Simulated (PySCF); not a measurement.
# HBS (hydrogen boron sulfide) at M06-2X/STO-3G

What is the vertical ionisation energy of HBS (hydrogen boron sulfide) at M06-2X/STO-3G? Input form: a Python script.

Program for the calculation: PySCF 2.14.0.

9 further runs of the same task are left out: 9 set aside as unsound or not needed.

## (1) The system as given

HBS has 3 atoms, charge 0, and is taken as a singlet. SMILES: `B=S`. Geometry: relaxed at GFN2-xTB.

Bond lengths: B1–S2 1.592 Å, B1–H3 1.144 Å. Angles: S2–B1–H3 179.9°.

## (2) A single-point energy at M06-2X/STO-3G

File job.py:

```python
# hydrogen boron sulfide
from pyscf import gto, dft

mol = gto.Mole()
mol.atom = '''
B     -0.041030    -0.016100     0.142540
S      0.395320     0.146510    -1.379660
H     -0.354300    -0.130410     1.237110
'''
mol.basis = 'sto-3g'
mol.max_memory = 1860
mol.charge = 0
mol.verbose = 3
mol.spin = 0
mol.build()

myscf = dft.RKS(mol)
myscf.xc = 'm06-2x'
myscf.conv_tol = 1e-10
myscf.grids.level = 5
myscf.kernel()
if not myscf.converged:
    myscf = myscf.newton().run(myscf.mo_coeff, myscf.mo_occ)

etot = myscf.e_tot
print(f'total energy: {etot:.8f} hartree')
```

Launch:

```sh
$ OMP_NUM_THREADS=1 python job.py
```

Standard output:

```text
converged SCF energy = -418.935341106194
total energy: -418.93534111 hartree
```

It took 1.8 s on 1 thread of Arm Neoverse V2, shared host; peak memory 0.17 GiB.

## (3) The doublet cation, same level

File input.py:

```python
from pyscf import gto, dft

mol = gto.M(
    atom='''
B   -0.041030  -0.016100   0.142540
S    0.395320   0.146510  -1.379660
H   -0.354300  -0.130410   1.237110
''',
    basis='sto-3g',
    spin=1,
    verbose=4,
    max_memory=1860,
    charge=1,
)

mf = dft.UKS(mol)
mf.xc = 'm06-2x'
mf.grids.level = 5
mf.conv_tol = 1e-10
mf.kernel()
if not mf.converged:
    mf = mf.newton().run(mf.mo_coeff, mf.mo_occ)

e_tot = mf.e_tot
print('E = %.10f Eh' % e_tot)
```

Launch:

```sh
$ OMP_NUM_THREADS=1 python input.py
```

Standard output:

```text
PySCF version 2.14.0

[INPUT] num. atoms = 3
[INPUT] num. electrons = 21
[INPUT] charge = 1
[INPUT] spin (= nelec alpha-beta = 2S) = 1
[INPUT] symmetry False subgroup None
[INPUT] Mole.unit = angstrom
[INPUT] Symbol           X                Y                Z      unit          X                Y                Z       unit  Magmom
[INPUT]  1 B     -0.041030000000  -0.016100000000   0.142540000000 AA   -0.077535462891  -0.030424590605   0.269361561796 Bohr   0.0
[INPUT]  2 S      0.395320000000   0.146510000000  -1.379660000000 AA    0.747046531563   0.276863774510  -2.607179545017 Bohr   0.0
[INPUT]  3 H     -0.354300000000  -0.130410000000   1.237110000000 AA   -0.669529965933  -0.246439183905   2.337799085961 Bohr   0.0

nuclear repulsion = 32.0014586742696
number of shells = 9
number of NR pGTOs = 45
number of NR cGTOs = 15
basis = sto-3g
ecp = {}

******** <class 'pyscf.dft.uks.UKS'> ********
method = UKS
initial guess = minao
damping factor = 0
level_shift factor = 0
DIIS = <class 'pyscf.scf.diis.CDIIS'>
diis_start_cycle = 1
diis_space = 8
diis_damp = 0
SCF conv_tol = 1e-10
SCF conv_tol_grad = None
SCF max_cycles = 50
direct_scf = True
direct_scf_tol = 1e-13
number electrons alpha = 11  beta = 10
XC library pyscf.dft.libxc version 7.0.0
    S. Lehtola, C. Steigemann, M. J.T. Oliveira, and M. A.L. Marques.,  SoftwareX 7, 1–5 (2018)
XC functionals = m06-2x
    Y. Zhao and D. G. Truhlar.,  Theor. Chem. Acc. 120, 215 (2008)
    Y. Zhao and D. G. Truhlar.,  Theor. Chem. Acc. 120, 215 (2008)
radial grids:
    Treutler-Ahlrichs [JCP 102, 346 (1995); DOI:10.1063/1.469408] (M4) radial grids

becke partition: Becke, JCP 88, 2547 (1988); DOI:10.1063/1.454033
pruning grids: <function nwchem_prune>
grids dens level: 5
symmetrized grids: False
atomic radii adjust function: <function treutler_atomic_radii_adjust>
small_rho_cutoff = 0
Set gradient conv threshold to 1e-05
tot grids = 109752
init E= -418.804085312423
[... the frontier-level lines of each cycle are left out ...]


cycle= 1 E= -418.564224934348  delta_E= 0.24  |g|= 0.19  |ddm|=  1.7
cycle= 2 E= -418.562868710094  delta_E= 0.00136  |g|= 0.207  |ddm|= 0.637
cycle= 3 E= -418.59475417597  delta_E= -0.0319  |g|= 0.0159  |ddm|= 0.342
cycle= 4 E= -418.595022232077  delta_E= -0.000268  |g|= 0.00221  |ddm|= 0.033
cycle= 5 E= -418.595034238515  delta_E= -1.2e-05  |g|= 0.000782  |ddm|= 0.00786
cycle= 6 E= -418.595037189831  delta_E= -2.95e-06  |g|= 0.000292  |ddm|= 0.0048
cycle= 7 E= -418.595037646104  delta_E= -4.56e-07  |g|= 8.35e-05  |ddm|= 0.00227
cycle= 8 E= -418.595037675884  delta_E= -2.98e-08  |g|= 1.22e-05  |ddm|= 0.000626
cycle= 9 E= -418.595037676292  delta_E= -4.08e-10  |g|= 2.72e-06  |ddm|= 6.25e-05
cycle= 10 E= -418.595037676306  delta_E= -1.4e-11  |g|= 3.24e-07  |ddm|= 1.15e-05
Extra cycle  E= -418.595037676306  delta_E=    0  |g|= 2.02e-07  |ddm|= 1.25e-06
converged SCF energy = -418.595037676306  <S^2> = 0.75110401  2S+1 = 2.0011037
E = -418.5950376763 Eh
```

It took 3.3 s on 1 thread of Arm Neoverse V2, shared host; peak memory 0.18 GiB.

## (4) Summary of results

At M06-2X/STO-3G:

```
                                          quantity          value
                         singlet HBS: total energy  -418.93534 Eh
                        singlet HBS: dipole moment         0.37 D
                          singlet HBS: HOMO energy       -6.77 eV
                          singlet HBS: LUMO energy        4.26 eV
                        singlet HBS: HOMO–LUMO gap       11.03 eV
                      doublet cation: total energy  -418.59504 Eh
doublet cation: HOMO energy (highest over α and β)      -16.74 eV
 doublet cation: LUMO energy (lowest over α and β)      -11.54 eV
                              doublet cation: ⟨S²⟩          0.751
vertical ionisation energy (to the doublet cation)       9.260 eV
```

**Reading.** The vertical ionisation energy comes to 9.26 eV (893 kJ/mol). The negative HOMO energy of the first species, 6.77 eV, lies 2.49 eV below that difference. In a minimal basis such a difference can be off by several eV, whatever the method. Mulliken charges (singlet HBS) run from -0.04 on B1 to +0.06 on S2.
